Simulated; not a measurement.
Question: Ni (fcc (Cu type), Fm-3m) is relaxed with plane-wave PAW LDA. What lattice parameters of the conventional cell result?

Answer: a = 3.424 Å.

Measured, for comparison: a (Å) 3.508 [static lattice; 0 K; as given in Daniel Mejia-Rodriguez, S. B. Trickey, Physical review. B. (2018), arXiv:1807.09216] against 3.424. The calculation is for a static lattice.

The LDA relaxation kept the symmetry of its start. Magnetic state: ferromagnetic, chosen from 3 collinear starts compared on coarse meshes (ties went to the first, and starts can fall back to one state), not a proven ground state. Textbook magnetic order: ferromagnetic.

Potentials: the later of the program's two PAW sets.
